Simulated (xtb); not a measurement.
xtb input (GFN1-xTB):

```bash
xtb mol.xyz --gfn 1 --sp --chrg -1 --uhf 0
```
mol.xyz:
```
6

C     -0.11297246    -0.82618696    -0.93497238
S     -0.00494597    -0.01071399     0.86956393
C     -0.02158301     0.64831402    -0.84621075
H      0.92219812    -1.19358984    -1.06328472
H      0.88672315     1.20370038    -1.10909744
H     -0.92245285     1.22855104    -1.05354184
```

Output:

```
           -------------------------------------------------
          |                Calculation Setup                |
           -------------------------------------------------

           -------------------------------------------------
          |                 G F N 1 - x T B                 |
           -------------------------------------------------

        Reference                      10.1021/acs.jctc.7b00118
      * Hamiltonian:
        H0-scaling (s, p, d)           1.850000    2.250000    2.000000
        zeta-weighting                 0.000000
      * Dispersion:
        s8                             2.400000
        a1                             0.630000
        a2                             5.000000
        s9                             0.000000
      * Repulsion:
        kExp                           1.500000
        rExp                           1.000000
      * Coulomb:
        alpha                          2.000000
        third order                    atomic
        anisotropic                    false
      * Halogen bond correction:
        rad-scale                      1.300000
        damping                        0.440000

          ...................................................
          :                      SETUP                      :
          :.................................................:
          :  # basis functions                  24          :
          :  # atomic orbitals                  23          :
          :  # shells                           13          :
          :  # electrons                        18          :
          :  # halogen bonds                     0          :
          :  max. iterations                   250          :
          :  Hamiltonian                  GFN1-xTB          :
          :  restarted?                      false          :
          :  GBSA solvation                  false          :
          :  PC potential                    false          :
          :  electronic temp.          300.0000000     K    :
          :  accuracy                    1.0000000          :
          :  -> integral cutoff          0.2500000E+02      :
          :  -> integral neglect         0.1000000E-07      :
          :  -> SCF convergence          0.1000000E-05 Eh   :
          :  -> wf. convergence          0.2000000E-04 e    :
          :  Broyden damping             0.4000000          :
          :  net charge                         -1          :
          :  unpaired electrons                  0          :
          ...................................................

 iter      E             dE          RMSdq      gap      omega  full diag
   1     -9.6765508 -0.967655E+01  0.809E+00    3.88       0.0  T
   2     -9.7014526 -0.249018E-01  0.449E+00    3.85       1.0  T
   3     -9.7018528 -0.400196E-03  0.121E+00    3.78       1.0  T
   4     -9.7025306 -0.677862E-03  0.147E-01    3.80       1.0  T
   5     -9.7026380 -0.107415E-03  0.364E-02    3.81       1.1  T
   6     -9.7026401 -0.206095E-05  0.825E-03    3.81       4.9  T
   7     -9.7026403 -0.253503E-06  0.275E-03    3.81      14.9  T
   8     -9.7026404 -0.256485E-07  0.139E-04    3.81     294.1  T
   9     -9.7026404 -0.531593E-10  0.312E-05    3.81    1308.0  T

   *** convergence criteria satisfied after 9 iterations ***

         #    Occupation            Energy/Eh            Energy/eV
      -------------------------------------------------------------
         1        2.0000           -0.5585985             -15.2002
       ...           ...                  ...                  ...
         3        2.0000           -0.3150229              -8.5722
         4        2.0000           -0.2939827              -7.9997
         5        2.0000           -0.2360075              -6.4221
         6        2.0000           -0.1983857              -5.3983
         7        2.0000           -0.1582531              -4.3063
         8        2.0000           -0.1274536              -3.4682
         9        2.0000           -0.0884517              -2.4069 (HOMO)
        10                          0.0515227               1.4020 (LUMO)
        11                          0.0911538               2.4804
        12                          0.1386323               3.7724
        13                          0.1558502               4.2409
        14                          0.2019003               5.4940
       ...                                ...                  ...
        23                          0.6304506              17.1554
      -------------------------------------------------------------
                  HL-Gap            0.1399745 Eh            3.8089 eV
             Fermi-level           -0.0184645 Eh           -0.5024 eV

 SCC (total)                   0 d,  0 h,  0 min,  0.009 sec
 SCC setup                      ...        0 min,  0.000 sec (  0.779%)
 Dispersion                     ...        0 min,  0.000 sec (  0.309%)
 classical contributions        ...        0 min,  0.000 sec (  0.146%)
 integral evaluation            ...        0 min,  0.001 sec ( 13.032%)
 iterations                     ...        0 min,  0.001 sec ( 15.634%)
 molecular gradient             ...        0 min,  0.002 sec ( 20.290%)
 printout                       ...        0 min,  0.004 sec ( 49.686%)

         :::::::::::::::::::::::::::::::::::::::::::::::::::::
         ::                     SUMMARY                     ::
         :::::::::::::::::::::::::::::::::::::::::::::::::::::
         :: total energy              -9.631420281771 Eh    ::
         :: gradient norm              0.040454897451 Eh/a0 ::
         :: HOMO-LUMO gap              3.808899229050 eV    ::
         ::.................................................::
         :: SCC energy                -9.702640370262 Eh    ::
         :: -> electrostatic           0.147349114988 Eh    ::
         :: repulsion energy           0.072684015228 Eh    ::
         :: dispersion energy         -0.001463926737 Eh    ::
         :: halogen bond corr.         0.000000000000 Eh    ::
         :: add. restraining           0.000000000000 Eh    ::
         :: total charge              -1.000000000000 e     ::
         :::::::::::::::::::::::::::::::::::::::::::::::::::::

           -------------------------------------------------
          |                Property Printout                |
           -------------------------------------------------

    * Orbital Energies and Occupations

         #    Occupation            Energy/Eh            Energy/eV
      -------------------------------------------------------------
         1        2.0000           -0.5585985             -15.2002
         2        2.0000           -0.3769627             -10.2577
         3        2.0000           -0.3150229              -8.5722
         4        2.0000           -0.2939827              -7.9997
         5        2.0000           -0.2360075              -6.4221
         6        2.0000           -0.1983857              -5.3983
         7        2.0000           -0.1582531              -4.3063
         8        2.0000           -0.1274536              -3.4682
         9        2.0000           -0.0884517              -2.4069 (HOMO)
        10                          0.0515227               1.4020 (LUMO)
        11                          0.0911538               2.4804
        12                          0.1386323               3.7724
        13                          0.1558502               4.2409
        14                          0.2019003               5.4940
        15                          0.2735815               7.4445
        16                          0.2747478               7.4763
        17                          0.2786344               7.5820
Note: The following floating-point exceptions are signalling: IEEE_DENORMAL
normal termination of xtb
        18                          0.3289775               8.9519
        19                          0.3882963              10.5661
        20                          0.4997837              13.5998
       ...                                ...                  ...
        23                          0.6304506              17.1554
      -------------------------------------------------------------
                  HL-Gap            0.1399745 Eh            3.8089 eV
             Fermi-level           -0.0184645 Eh           -0.5024 eV

  Mulliken/CM5 charges         n(s)   n(p)   n(d)
     1C    -0.44546 -0.48958   1.347  3.098  0.000
     2S    -0.38470 -0.41471   1.955  4.434 -0.004
     3C     0.05382 -0.03434   1.004  2.942  0.000
     4H    -0.07053 -0.01628   1.071  0.000  0.000
     5H    -0.07331 -0.01991   1.073  0.000  0.000
     6H    -0.07981 -0.02519   1.080  0.000  0.000

Wiberg/Mayer (AO) data.
largest (>0.10) Wiberg bond orders for each atom

 ---------------------------------------------------------------------------
     #   Z sym  total        # sym  WBO       # sym  WBO       # sym  WBO
 ---------------------------------------------------------------------------
     1   6 C    2.987 --     3 C    1.081     4 H    1.030     2 S    0.829
     2  16 S    1.796 --     3 C    0.914     1 C    0.829
     3   6 C    3.958 --     1 C    1.081     6 H    0.986     5 H    0.977
                             2 S    0.914
     4   1 H    1.056 --     1 C    1.030
     5   1 H    1.028 --     3 C    0.977
     6   1 H    1.057 --     3 C    0.986
 ---------------------------------------------------------------------------

Topologies differ in total number of bonds
Writing topology from bond orders to xtbtopo.mol

 dipole moment from electron density (au)
     X       Y       Z
   0.5886   1.1448   0.6153  total (Debye):    3.627

           -------------------------------------------------
          | TOTAL ENERGY               -9.631420281771 Eh   |
          | GRADIENT NORM               0.040454897451 Eh/α |
          | HOMO-LUMO GAP               3.808899229050 eV   |
           -------------------------------------------------

------------------------------------------------------------------------
------------------------------------------------------------------------
 total:
 SCF:
```

It need not be the lowest isomer of its formula. Whether it binds its extra electron was not tested at this geometry.
